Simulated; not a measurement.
# AlH₃Cl (doublet): wB97M-V, B2PLYP, RPA-PBE over a scan of the distance Al1–H4 along a hydrogen transfer, cc-pVDZ, part 2 of 3

Gaussian basis; cc-pVDZ, all electrons in the functionals, frozen cores in the correlation of double hybrids and RPA.

### Step 10. wB97M-V, 1.994 Å

in.yaml reads:

```yaml
crystal:
  periodic: [false, false, false]
  atoms:
    - {symbol: Al, position_ang: [-1.817434, 0.000000, 0.000000]}
    - {symbol: H, position_ang: [-2.610357, 1.373384, 0.000000]}
    - {symbol: H, position_ang: [-2.610357, -1.373384, 0.000000]}
    - {symbol: H, position_ang: [0.176566, 0.000000, 0.000000]}
    - {symbol: Cl, position_ang: [1.526566, 0.000000, 0.000000]}
basis:
  gaussian: {orbitals: cc-pVDZ}
magnetization: {spin_polarized: true, initial_magnetization: 1}
hamiltonian: {xc: {name: wB97M-V}}
output: {orbitals: {seedname: orbitals}}
```

The run is started by

```sh
$ dft run in.yaml --threads 1 --pin off --events-out ev --progress --plain --max-ram 2393MiB
```

The program printed, shortened:

```text
Functional definition: wB97M-V
  name "wB97M-V"
  cite "Mardirossian & Head-Gordon, J. Chem. Phys. 144, 214110 (2016) doi:10.1063/1.4952647"
  cite "Becke, J. Chem. Phys. 107, 8554 (1997) doi:10.1063/1.475007"
  cite "Vydrov & Van Voorhis, J. Chem. Phys. 133, 244103 (2010) doi:10.1063/1.3521275"
  # Of w^i u^j: cxij and so on, Table III.
[...]
  gx(w, u) = 1 - cx + cx01*u + cx10*w
[...]
506 factors; integrals over basis functions are off by at most 1.0e-3 eV
167 factors; integrals over basis functions are off by at most 2.0e-5 eV
[...]
mean field -19164.97659002 eV, -704.2998991956 hartree, gradient 7.5e-5 eV, S^2 0.751786; 0 other end points of the search recorded, 0 dependent functions left out
reference -19164.97663458 eV, -704.2999008331 hartree; 17, 16 occupied and 34, 35 virtual orbitals, 506 factors
Total energy: -19164.97663458 eV, -704.2999008331 hartree
```

Run time: 9 s. Hardware: 1 thread of Arm Neoverse V1, shared host.

From the report: ⟨S²⟩ of the determinant 0.752 (pure doublet: 0.75).

From 1.586 Å: -5.8 kcal/mol.

### Step 11. B2PLYP, 1.475 Å

in.yaml reads:

```yaml
crystal:
  periodic: [false, false, false]
  atoms:
    - {symbol: Al, position_ang: [-1.809442, 0.000000, 0.000000]}
    - {symbol: H, position_ang: [-2.602366, 1.373384, 0.000000]}
    - {symbol: H, position_ang: [-2.602366, -1.373384, 0.000000]}
    - {symbol: H, position_ang: [-0.334442, 0.000000, 0.000000]}
    - {symbol: Cl, position_ang: [1.534558, 0.000000, 0.000000]}
basis:
  gaussian: {orbitals: cc-pVDZ}
magnetization: {spin_polarized: true, initial_magnetization: 1}
hamiltonian: {xc: {name: B2PLYP}}
correlation: {electrons: outside_noble_gas}
```

Same command.

The program printed, shortened:

```text
Functional definition: B2PLYP
  name "B2PLYP"
  cite "Grimme, J. Chem. Phys. 124, 034108 (2006) doi:10.1063/1.2148954"
  cite "Becke, Phys. Rev. A 38, 3098 (1988) doi:10.1103/PhysRevA.38.3098"
  cite "Lee, Yang & Parr, Phys. Rev. B 37, 785 (1988) doi:10.1103/PhysRevB.37.785"
[...]
504 factors; integrals over basis functions are off by at most 2.1e-3 eV
[...]
mean field -19156.84345479 eV, -704.0010119885 hartree, gradient 2.6e-6 eV, S^2 0.756254; 2 other end points of the search recorded, 0 dependent functions left out
10 core orbitals not correlated: weight in the atoms' cores, before any rotation towards them, 1.000 or more for the frozen orbitals, at most 0.000 for the correlated occupied ones
reference -19156.84360595 eV, -704.0010175436 hartree; 7, 6 occupied and 34, 35 virtual orbitals, 504 factors
second order -6.71700095 eV of doubles, -0.00000000 eV of singles
Total energy: -19158.65719620 eV, -704.0676657562 hartree
```

It took 2.3 s on 1 thread of Arm Neoverse V1, shared host.

From the report: ⟨S²⟩ of the determinant 0.756 (pure doublet: 0.75).

### Step 12. B2PLYP, 1.586 Å

in.yaml reads:

```yaml
crystal:
  periodic: [false, false, false]
  atoms:
    - {symbol: Al, position_ang: [-1.811149, 0.000000, 0.000000]}
    - {symbol: H, position_ang: [-2.604073, 1.373384, 0.000000]}
    - {symbol: H, position_ang: [-2.604073, -1.373384, 0.000000]}
    - {symbol: H, position_ang: [-0.225302, 0.000000, 0.000000]}
    - {symbol: Cl, position_ang: [1.532851, 0.000000, 0.000000]}
basis:
  gaussian: {orbitals: cc-pVDZ}
magnetization: {spin_polarized: true, initial_magnetization: 1}
hamiltonian: {xc: {name: B2PLYP}}
correlation: {electrons: outside_noble_gas}
```

Same command.

The program printed, shortened:

```text
Functional definition: B2PLYP
  name "B2PLYP"
  cite "Grimme, J. Chem. Phys. 124, 034108 (2006) doi:10.1063/1.2148954"
  cite "Becke, Phys. Rev. A 38, 3098 (1988) doi:10.1103/PhysRevA.38.3098"
  cite "Lee, Yang & Parr, Phys. Rev. B 37, 785 (1988) doi:10.1103/PhysRevB.37.785"
[...]
506 factors; integrals over basis functions are off by at most 1.6e-3 eV
[...]
mean field -19157.02122732 eV, -704.0075450087 hartree, gradient 2.6e-6 eV, S^2 0.757710; 0 other end points of the search recorded, 0 dependent functions left out
10 core orbitals not correlated: weight in the atoms' cores, before any rotation towards them, 1.000 or more for the frozen orbitals, at most 0.000 for the correlated occupied ones
reference -19157.02137842 eV, -704.0075505615 hartree; 7, 6 occupied and 34, 35 virtual orbitals, 506 factors
second order -6.83499011 eV of doubles, -0.00000000 eV of singles
Total energy: -19158.86682575 eV, -704.0753695001 hartree
```

Wall time 2 s (1 thread of Arm Neoverse V1, shared host).

From the report: ⟨S²⟩ of the determinant 0.758 (pure doublet: 0.75).

### Step 13. B2PLYP, 1.644 Å

in.yaml reads:

```yaml
crystal:
  periodic: [false, false, false]
  atoms:
    - {symbol: Al, position_ang: [-1.812044, 0.000000, 0.000000]}
    - {symbol: H, position_ang: [-2.604968, 1.373384, 0.000000]}
    - {symbol: H, position_ang: [-2.604968, -1.373384, 0.000000]}
    - {symbol: H, position_ang: [-0.168044, 0.000000, 0.000000]}
    - {symbol: Cl, position_ang: [1.531956, 0.000000, 0.000000]}
basis:
  gaussian: {orbitals: cc-pVDZ}
magnetization: {spin_polarized: true, initial_magnetization: 1}
hamiltonian: {xc: {name: B2PLYP}}
correlation: {electrons: outside_noble_gas}
```

The command is unchanged.

The program printed, shortened:

```text
Functional definition: B2PLYP
  name "B2PLYP"
  cite "Grimme, J. Chem. Phys. 124, 034108 (2006) doi:10.1063/1.2148954"
  cite "Becke, Phys. Rev. A 38, 3098 (1988) doi:10.1103/PhysRevA.38.3098"
  cite "Lee, Yang & Parr, Phys. Rev. B 37, 785 (1988) doi:10.1103/PhysRevB.37.785"
[...]
506 factors; integrals over basis functions are off by at most 1.3e-3 eV
[...]
mean field -19157.06677950 eV, -704.0092190203 hartree, gradient 2.3e-6 eV, S^2 0.758552; 0 other end points of the search recorded, 0 dependent functions left out
10 core orbitals not correlated: weight in the atoms' cores, before any rotation towards them, 1.000 or more for the frozen orbitals, at most 0.000 for the correlated occupied ones
reference -19157.06693072 eV, -704.0092245776 hartree; 7, 6 occupied and 34, 35 virtual orbitals, 506 factors
second order -6.89774742 eV of doubles, -0.00000000 eV of singles
Total energy: -19158.92932252 eV, -704.0776662140 hartree
```

Run time: 2 s. Hardware: 1 thread of Arm Neoverse V1, shared host.

From the report: ⟨S²⟩ of the determinant 0.759 (pure doublet: 0.75).

From 1.586 Å: -1.4 kcal/mol.

### Step 14. B2PLYP, 1.702 Å

in.yaml reads:

```yaml
crystal:
  periodic: [false, false, false]
  atoms:
    - {symbol: Al, position_ang: [-1.812937, 0.000000, 0.000000]}
    - {symbol: H, position_ang: [-2.605861, 1.373384, 0.000000]}
    - {symbol: H, position_ang: [-2.605861, -1.373384, 0.000000]}
    - {symbol: H, position_ang: [-0.110937, 0.000000, 0.000000]}
    - {symbol: Cl, position_ang: [1.531063, 0.000000, 0.000000]}
basis:
  gaussian: {orbitals: cc-pVDZ}
magnetization: {spin_polarized: true, initial_magnetization: 1}
hamiltonian: {xc: {name: B2PLYP}}
correlation: {electrons: outside_noble_gas}
```

Launched as before.

The program printed, shortened:

```text
Functional definition: B2PLYP
  name "B2PLYP"
  cite "Grimme, J. Chem. Phys. 124, 034108 (2006) doi:10.1063/1.2148954"
  cite "Becke, Phys. Rev. A 38, 3098 (1988) doi:10.1103/PhysRevA.38.3098"
  cite "Lee, Yang & Parr, Phys. Rev. B 37, 785 (1988) doi:10.1103/PhysRevB.37.785"
[...]
506 factors; integrals over basis functions are off by at most 1.1e-3 eV
[...]
mean field -19157.09683700 eV, -704.0103236132 hartree, gradient 2.3e-6 eV, S^2 0.759212; 0 other end points of the search recorded, 0 dependent functions left out
10 core orbitals not correlated: weight in the atoms' cores, before any rotation towards them, 1.000 or more for the frozen orbitals, at most 0.000 for the correlated occupied ones
reference -19157.09698847 eV, -704.0103291797 hartree; 7, 6 occupied and 34, 35 virtual orbitals, 506 factors
second order -6.95609554 eV of doubles, -0.00000000 eV of singles
Total energy: -19158.97513427 eV, -704.0793497646 hartree
```

Wall time 2 s (1 thread of Arm Neoverse V1, shared host).

From the report: ⟨S²⟩ of the determinant 0.759 (pure doublet: 0.75).

From 1.586 Å: -2.5 kcal/mol.

### Step 15. B2PLYP, 1.761 Å

in.yaml reads:

```yaml
crystal:
  periodic: [false, false, false]
  atoms:
    - {symbol: Al, position_ang: [-1.813846, 0.000000, 0.000000]}
    - {symbol: H, position_ang: [-2.606770, 1.373384, 0.000000]}
    - {symbol: H, position_ang: [-2.606770, -1.373384, 0.000000]}
    - {symbol: H, position_ang: [-0.052846, 0.000000, 0.000000]}
    - {symbol: Cl, position_ang: [1.530154, 0.000000, 0.000000]}
basis:
  gaussian: {orbitals: cc-pVDZ}
magnetization: {spin_polarized: true, initial_magnetization: 1}
hamiltonian: {xc: {name: B2PLYP}}
correlation: {electrons: outside_noble_gas}
```

Same command.

The program printed, shortened:

```text
Functional definition: B2PLYP
  name "B2PLYP"
  cite "Grimme, J. Chem. Phys. 124, 034108 (2006) doi:10.1063/1.2148954"
  cite "Becke, Phys. Rev. A 38, 3098 (1988) doi:10.1103/PhysRevA.38.3098"
  cite "Lee, Yang & Parr, Phys. Rev. B 37, 785 (1988) doi:10.1103/PhysRevB.37.785"
[...]
506 factors; integrals over basis functions are off by at most 1.0e-3 eV
[...]
mean field -19157.12247698 eV, -704.0112658651 hartree, gradient 2.7e-6 eV, S^2 0.759425; 0 other end points of the search recorded, 0 dependent functions left out
10 core orbitals not correlated: weight in the atoms' cores, before any rotation towards them, 1.000 or more for the frozen orbitals, at most 0.000 for the correlated occupied ones
reference -19157.12262877 eV, -704.0112714433 hartree; 7, 6 occupied and 34, 35 virtual orbitals, 506 factors
second order -7.00602126 eV of doubles, -0.00000000 eV of singles
Total energy: -19159.01425451 eV, -704.0807874070 hartree
```

Wall time 2 s (1 thread of Arm Neoverse V1, shared host).

From the report: ⟨S²⟩ of the determinant 0.759 (pure doublet: 0.75).

From 1.586 Å: -3.4 kcal/mol.

### Step 16. B2PLYP, 1.819 Å

in.yaml reads:

```yaml
crystal:
  periodic: [false, false, false]
  atoms:
    - {symbol: Al, position_ang: [-1.814739, 0.000000, 0.000000]}
    - {symbol: H, position_ang: [-2.607663, 1.373384, 0.000000]}
    - {symbol: H, position_ang: [-2.607663, -1.373384, 0.000000]}
    - {symbol: H, position_ang: [0.004261, 0.000000, 0.000000]}
    - {symbol: Cl, position_ang: [1.529261, 0.000000, 0.000000]}
basis:
  gaussian: {orbitals: cc-pVDZ}
magnetization: {spin_polarized: true, initial_magnetization: 1}
hamiltonian: {xc: {name: B2PLYP}}
correlation: {electrons: outside_noble_gas}
```

Same command.

The program printed, shortened:

```text
Functional definition: B2PLYP
  name "B2PLYP"
  cite "Grimme, J. Chem. Phys. 124, 034108 (2006) doi:10.1063/1.2148954"
  cite "Becke, Phys. Rev. A 38, 3098 (1988) doi:10.1103/PhysRevA.38.3098"
  cite "Lee, Yang & Parr, Phys. Rev. B 37, 785 (1988) doi:10.1103/PhysRevB.37.785"
[...]
504 factors; integrals over basis functions are off by at most 1.6e-3 eV
[...]
mean field -19157.14963336 eV, -704.0122638438 hartree, gradient 9.0e-6 eV, S^2 0.758999; 0 other end points of the search recorded, 0 dependent functions left out
10 core orbitals not correlated: weight in the atoms' cores, before any rotation towards them, 1.000 or more for the frozen orbitals, at most 0.000 for the correlated occupied ones
reference -19157.14978541 eV, -704.0122694312 hartree; 7, 6 occupied and 34, 35 virtual orbitals, 504 factors
second order -7.04055570 eV of doubles, -0.00000000 eV of singles
Total energy: -19159.05073545 eV, -704.0821280567 hartree
```

It took 2.1 s on 1 thread of Arm Neoverse V1, shared host.

From the report: ⟨S²⟩ of the determinant 0.759 (pure doublet: 0.75).

From 1.586 Å: -4.2 kcal/mol.

### Step 17. B2PLYP, 1.877 Å

in.yaml reads:

```yaml
crystal:
  periodic: [false, false, false]
  atoms:
    - {symbol: Al, position_ang: [-1.815632, 0.000000, 0.000000]}
    - {symbol: H, position_ang: [-2.608556, 1.373384, 0.000000]}
    - {symbol: H, position_ang: [-2.608556, -1.373384, 0.000000]}
    - {symbol: H, position_ang: [0.061368, 0.000000, 0.000000]}
    - {symbol: Cl, position_ang: [1.528368, 0.000000, 0.000000]}
basis:
  gaussian: {orbitals: cc-pVDZ}
magnetization: {spin_polarized: true, initial_magnetization: 1}
hamiltonian: {xc: {name: B2PLYP}}
correlation: {electrons: outside_noble_gas}
```

Same command.

The program printed, shortened:

```text
Functional definition: B2PLYP
  name "B2PLYP"
  cite "Grimme, J. Chem. Phys. 124, 034108 (2006) doi:10.1063/1.2148954"
  cite "Becke, Phys. Rev. A 38, 3098 (1988) doi:10.1103/PhysRevA.38.3098"
  cite "Lee, Yang & Parr, Phys. Rev. B 37, 785 (1988) doi:10.1103/PhysRevB.37.785"
[...]
504 factors; integrals over basis functions are off by at most 1.3e-3 eV
[...]
mean field -19157.17975983 eV, -704.0133709708 hartree, gradient 8.9e-6 eV, S^2 0.757998; 0 other end points of the search recorded, 0 dependent functions left out
10 core orbitals not correlated: weight in the atoms' cores, before any rotation towards them, 1.000 or more for the frozen orbitals, at most 0.000 for the correlated occupied ones
reference -19157.17991194 eV, -704.0133765610 hartree; 7, 6 occupied and 34, 35 virtual orbitals, 504 factors
second order -7.05660663 eV of doubles, -0.00000000 eV of singles
Total energy: -19159.08519573 eV, -704.0833944488 hartree
```

It took 1.9 s on 1 thread of Arm Neoverse V1, shared host.

From the report: ⟨S²⟩ of the determinant 0.758 (pure doublet: 0.75).

From 1.586 Å: -5.0 kcal/mol.

### Step 18. B2PLYP, 1.936 Å

in.yaml reads:

```yaml
crystal:
  periodic: [false, false, false]
  atoms:
    - {symbol: Al, position_ang: [-1.816541, 0.000000, 0.000000]}
    - {symbol: H, position_ang: [-2.609464, 1.373384, 0.000000]}
    - {symbol: H, position_ang: [-2.609464, -1.373384, 0.000000]}
    - {symbol: H, position_ang: [0.119459, 0.000000, 0.000000]}
    - {symbol: Cl, position_ang: [1.527459, 0.000000, 0.000000]}
basis:
  gaussian: {orbitals: cc-pVDZ}
magnetization: {spin_polarized: true, initial_magnetization: 1}
hamiltonian: {xc: {name: B2PLYP}}
correlation: {electrons: outside_noble_gas}
```

Launched as before.

The program printed, shortened:

```text
Functional definition: B2PLYP
  name "B2PLYP"
  cite "Grimme, J. Chem. Phys. 124, 034108 (2006) doi:10.1063/1.2148954"
  cite "Becke, Phys. Rev. A 38, 3098 (1988) doi:10.1103/PhysRevA.38.3098"
  cite "Lee, Yang & Parr, Phys. Rev. B 37, 785 (1988) doi:10.1103/PhysRevB.37.785"
[...]
504 factors; integrals over basis functions are off by at most 1.3e-3 eV
[...]
mean field -19157.20671631 eV, -704.0143616034 hartree, gradient 8.1e-6 eV, S^2 0.756688; 0 other end points of the search recorded, 0 dependent functions left out
10 core orbitals not correlated: weight in the atoms' cores, before any rotation towards them, 1.000 or more for the frozen orbitals, at most 0.000 for the correlated occupied ones
reference -19157.20686827 eV, -704.0143671876 hartree; 7, 6 occupied and 34, 35 virtual orbitals, 504 factors
second order -7.05267044 eV of doubles, -0.00000000 eV of singles
Total energy: -19159.11108929 eV, -704.0843460193 hartree
```

Run time: 1.9 s. Hardware: 1 thread of Arm Neoverse V1, shared host.

From the report: ⟨S²⟩ of the determinant 0.757 (pure doublet: 0.75).

From 1.586 Å: -5.6 kcal/mol.

### Step 19. B2PLYP, 1.994 Å

in.yaml reads:

```yaml
crystal:
  periodic: [false, false, false]
  atoms:
    - {symbol: Al, position_ang: [-1.817434, 0.000000, 0.000000]}
    - {symbol: H, position_ang: [-2.610357, 1.373384, 0.000000]}
    - {symbol: H, position_ang: [-2.610357, -1.373384, 0.000000]}
    - {symbol: H, position_ang: [0.176566, 0.000000, 0.000000]}
    - {symbol: Cl, position_ang: [1.526566, 0.000000, 0.000000]}
basis:
  gaussian: {orbitals: cc-pVDZ}
magnetization: {spin_polarized: true, initial_magnetization: 1}
hamiltonian: {xc: {name: B2PLYP}}
correlation: {electrons: outside_noble_gas}
```

The command is unchanged.

The program printed, shortened:

```text
Functional definition: B2PLYP
  name "B2PLYP"
  cite "Grimme, J. Chem. Phys. 124, 034108 (2006) doi:10.1063/1.2148954"
  cite "Becke, Phys. Rev. A 38, 3098 (1988) doi:10.1103/PhysRevA.38.3098"
  cite "Lee, Yang & Parr, Phys. Rev. B 37, 785 (1988) doi:10.1103/PhysRevB.37.785"
[...]
506 factors; integrals over basis functions are off by at most 1.0e-3 eV
[...]
mean field -19157.21411925 eV, -704.0146336563 hartree, gradient 6.9e-6 eV, S^2 0.755456; 0 other end points of the search recorded, 0 dependent functions left out
10 core orbitals not correlated: weight in the atoms' cores, before any rotation towards them, 1.000 or more for the frozen orbitals, at most 0.000 for the correlated occupied ones
reference -19157.21427088 eV, -704.0146392285 hartree; 7, 6 occupied and 34, 35 virtual orbitals, 506 factors
second order -7.03097207 eV of doubles, -0.00000000 eV of singles
Total energy: -19159.11263334 eV, -704.0844027621 hartree
```

Wall time 1.9 s (1 thread of Arm Neoverse V1, shared host).

From the report: ⟨S²⟩ of the determinant 0.755 (pure doublet: 0.75).

From 1.586 Å: -5.7 kcal/mol.

### Step 20. RPA-PBE, 1.475 Å

in.yaml reads:

```yaml
crystal:
  periodic: [false, false, false]
  atoms:
    - {symbol: Al, position_ang: [-1.809442, 0.000000, 0.000000]}
    - {symbol: H, position_ang: [-2.602366, 1.373384, 0.000000]}
    - {symbol: H, position_ang: [-2.602366, -1.373384, 0.000000]}
    - {symbol: H, position_ang: [-0.334442, 0.000000, 0.000000]}
    - {symbol: Cl, position_ang: [1.534558, 0.000000, 0.000000]}
basis:
  gaussian: {orbitals: cc-pVDZ}
magnetization: {spin_polarized: true, initial_magnetization: 1}
hamiltonian: {xc: {name: PBE}}
correlation: {method: rpa, electrons: outside_noble_gas}
```

Launched as before.

The program printed, shortened:

```text
Functional definition: PBE
  name "PBE"
  cite "Perdew, Burke & Ernzerhof, Phys. Rev. Lett. 77, 3865 (1996) doi:10.1103/PhysRevLett.77.3865"
  parent pbe
[...]
504 factors; integrals over basis functions are off by at most 2.1e-3 eV
[...]
mean field -19156.94060088 eV, -704.0045820417 hartree, gradient 6.4e-6 eV, S^2 0.751410; 1 other end points of the search recorded, 0 dependent functions left out
10 core orbitals not correlated: weight in the atoms' cores, before any rotation towards them, 1.000 or more for the frozen orbitals, at most 0.000 for the correlated occupied ones
reference -19131.30497604 eV, -703.0624902051 hartree; 7, 6 occupied and 34, 35 virtual orbitals, 504 factors
Total energy: -19142.14746859 eV, -703.4609444570 hartree
```

It took 2.3 s on 1 thread of Arm Neoverse V1, shared host.

From the report: ⟨S²⟩ of the determinant 0.751 (pure doublet: 0.75).

### Step 21. RPA-PBE, 1.586 Å

in.yaml reads:

```yaml
crystal:
  periodic: [false, false, false]
  atoms:
    - {symbol: Al, position_ang: [-1.811149, 0.000000, 0.000000]}
    - {symbol: H, position_ang: [-2.604073, 1.373384, 0.000000]}
    - {symbol: H, position_ang: [-2.604073, -1.373384, 0.000000]}
    - {symbol: H, position_ang: [-0.225302, 0.000000, 0.000000]}
    - {symbol: Cl, position_ang: [1.532851, 0.000000, 0.000000]}
basis:
  gaussian: {orbitals: cc-pVDZ}
magnetization: {spin_polarized: true, initial_magnetization: 1}
hamiltonian: {xc: {name: PBE}}
correlation: {method: rpa, electrons: outside_noble_gas}
```

Launched as before.

The program printed, shortened:

```text
Functional definition: PBE
  name "PBE"
  cite "Perdew, Burke & Ernzerhof, Phys. Rev. Lett. 77, 3865 (1996) doi:10.1103/PhysRevLett.77.3865"
  parent pbe
[...]
506 factors; integrals over basis functions are off by at most 1.6e-3 eV
[...]
mean field -19157.21213433 eV, -704.0145607118 hartree, gradient 7.1e-6 eV, S^2 0.751488; 0 other end points of the search recorded, 0 dependent functions left out
10 core orbitals not correlated: weight in the atoms' cores, before any rotation towards them, 1.000 or more for the frozen orbitals, at most 0.000 for the correlated occupied ones
reference -19131.46735575 eV, -703.0684575495 hartree; 7, 6 occupied and 34, 35 virtual orbitals, 506 factors
Total energy: -19142.33814978 eV, -703.4679518615 hartree
```

Wall time 1.8 s (1 thread of Arm Neoverse V1, shared host).

From the report: ⟨S²⟩ of the determinant 0.751 (pure doublet: 0.75).

### Step 22. RPA-PBE, 1.644 Å

in.yaml reads:

```yaml
crystal:
  periodic: [false, false, false]
  atoms:
    - {symbol: Al, position_ang: [-1.812044, 0.000000, 0.000000]}
    - {symbol: H, position_ang: [-2.604968, 1.373384, 0.000000]}
    - {symbol: H, position_ang: [-2.604968, -1.373384, 0.000000]}
    - {symbol: H, position_ang: [-0.168044, 0.000000, 0.000000]}
    - {symbol: Cl, position_ang: [1.531956, 0.000000, 0.000000]}
basis:
  gaussian: {orbitals: cc-pVDZ}
magnetization: {spin_polarized: true, initial_magnetization: 1}
hamiltonian: {xc: {name: PBE}}
correlation: {method: rpa, electrons: outside_noble_gas}
```

The command is unchanged.

The program printed, shortened:

```text
Functional definition: PBE
  name "PBE"
  cite "Perdew, Burke & Ernzerhof, Phys. Rev. Lett. 77, 3865 (1996) doi:10.1103/PhysRevLett.77.3865"
  parent pbe
[...]
506 factors; integrals over basis functions are off by at most 1.3e-3 eV
[...]
mean field -19157.30404656 eV, -704.0179384241 hartree, gradient 7.9e-6 eV, S^2 0.751540; 1 other end points of the search recorded, 0 dependent functions left out
10 core orbitals not correlated: weight in the atoms' cores, before any rotation towards them, 1.000 or more for the frozen orbitals, at most 0.000 for the correlated occupied ones
reference -19131.50794173 eV, -703.0699490568 hartree; 7, 6 occupied and 34, 35 virtual orbitals, 506 factors
Total energy: -19142.39232471 eV, -703.4699427536 hartree
```

Run time: 2.2 s. Hardware: 1 thread of Arm Neoverse V1, shared host.

From the report: ⟨S²⟩ of the determinant 0.752 (pure doublet: 0.75).

From 1.586 Å: -1.2 kcal/mol.

(Part 2 of 3 ends here.)
